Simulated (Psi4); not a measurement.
C2H6, charge -1, doublet, at the geometry of the source list (a state made from the parent by changing its charge; the spin is typed, not shown lowest) (a gas-phase anion, which may not be bound at this level); Psi4 with SVWN/def2-SV(P).

The Psi4 input:
```
memory 2 GB

molecule {
-1 2
C    -0.75270000    0.10480000   -0.01340000
C     0.75270000   -0.10480000    0.01340000
H    -1.21990000   -0.55900000   -0.73750000
H    -0.99280000    1.13000000   -0.28650000
H    -1.18600000   -0.09780000    0.96360000
H     0.99280000   -1.13000000    0.28650000
H     1.21990000    0.55900000    0.73750000
H     1.18600000    0.09780000   -0.96360000
}

set {
  basis def2-sv(p)
  reference uks
  e_convergence 1e-8
}

energy('svwn')
print_variables()
```

Q: Predict the main parts of the log of this Psi4 run.

A: 
```
   => Loading Basis Set <=

    Name: DEF2-SV(P)
    Role: ORBITAL
    Keyword: BASIS

         ---------------------------------------------------------
                                   SCF
               by Justin Turney, Rob Parrish, Andy Simmonett
                          and Daniel G. A. Smith
                              UKS Reference
         ---------------------------------------------------------

  ==> Geometry <==

    Molecular point group: ci
    Full point group: Ci

    Geometry (in Angstrom), charge = -1, multiplicity = 2:

       Center              X                  Y                   Z               Mass
    ------------   -----------------  -----------------  -----------------  -----------------
         C           -0.752700000000     0.104800000000    -0.013400000000    12.000000000000
         C            0.752700000000    -0.104800000000     0.013400000000    12.000000000000
         H           -1.219900000000    -0.559000000000    -0.737500000000     1.007825032230
         H           -0.992800000000     1.130000000000    -0.286500000000     1.007825032230
         H           -1.186000000000    -0.097800000000     0.963600000000     1.007825032230
         H            0.992800000000    -1.130000000000     0.286500000000     1.007825032230
         H            1.219900000000     0.559000000000     0.737500000000     1.007825032230
         H            1.186000000000     0.097800000000    -0.963600000000     1.007825032230

  Running in ci symmetry.

  Rotational constants: A =      2.69125  B =      0.67671  C =      0.67671 [cm^-1]
  Rotational constants: A =  80681.52367  B =  20287.32784  C =  20287.20061 [MHz]
  Nuclear repulsion =   42.455856474905382

  Charge       = -1
  Multiplicity = 2
  Electrons    = 19
  Nalpha       = 10
  Nbeta        = 9

  ==> Algorithm <==

  SCF Algorithm Type is DF.
  DIIS enabled.
  MOM disabled.
  Fractional occupation disabled.
  Guess Type is SAD.
  Energy threshold   = 1.00e-08
  Density threshold  = 1.00e-06
  Integral threshold = 1.00e-12

  ==> Primary Basis <==

  Basis Set: DEF2-SV(P)
    Blend: DEF2-SV(P)
    Number of shells: 24
    Number of basis functions: 40
    Number of Cartesian functions: 42
    Spherical Harmonics?: true
    Max angular momentum: 2

  ==> DFT Potential <==

   => LibXC <=

    Version 7.1.2
    S. Lehtola, C. Steigemann, M. J. T. Oliveira, and M. A. L. Marques,  SoftwareX 7, 1–5 (2018) (10.1016/j.softx.2017.11.002)

[...]

   @Spin Contamination Metric:   4.817653136E-04
   @S^2 Expected:                7.500000000E-01
   @S^2 Observed:                7.504817653E-01
   @S   Expected:                5.000000000E-01
   @S   Observed:                5.000000000E-01

    Orbital Energies [Eh]
    ---------------------

    Alpha Occupied:

[...]
       6Ag     0.191889

    Alpha Virtual:

[...]
    Beta Occupied:

[...]
    Beta Virtual:

[...]
      20Au     2.671221

    Final Occupation by Irrep:
             Ag    Au
    DOCC [     5,    4 ]
    SOCC [     1,    0 ]
    NA   [     6,    4 ]
    NB   [     5,    4 ]

  @DF-UKS Final Energy:   -79.19884670782460

   => Energetics <=

    Nuclear Repulsion Energy =             42.4558564749053815
    One-Electron Energy =                -193.3333451849415212
    Two-Electron Energy =                  84.4816237686175668
    DFT Exchange-Correlation Energy =     -12.8029817664060275
    Empirical Dispersion Energy =           0.0000000000000000
    VV10 Nonlocal Energy =                  0.0000000000000000
    Total Energy =                        -79.1988467078246003

  UHF NO Occupations:
  HONO-2 :    4 Ag 1.9999455
  HONO-1 :    5 Ag 1.9999455
  HONO-0 :    6 Ag 1.0000000
  LUNO+0 :    7 Ag 0.0000545
  LUNO+1 :    8 Ag 0.0000545
  LUNO+2 :    5 Au 0.0000478
  LUNO+3 :    6 Au 0.0000478

Computation Completed

Properties will be evaluated at   0.000000,   0.000000,   0.000000 [a0]

Properties computed using the SCF density matrix

 Multipole Moments:

 ------------------------------------------------------------------------------------
     Multipole            Electronic (a.u.)      Nuclear  (a.u.)        Total (a.u.)
 ------------------------------------------------------------------------------------

 L = 1.  Multiply by 2.5417464519 to convert [e a0] to [Debye]
 Dipole X            :          0.0000000           -0.0000000           -0.0000000
 Dipole Y            :          0.0000000            0.0000000            0.0000000
 Dipole Z            :          0.0000000            0.0000000            0.0000000
 Magnitude           :                                                    0.0000000

 ------------------------------------------------------------------------------------

  Variable Map:
  ----------------------------------------------------------------------------
[...]
  Array Variable Map:
  ----------------------------------------------------------------------------
[...]
[...]
```
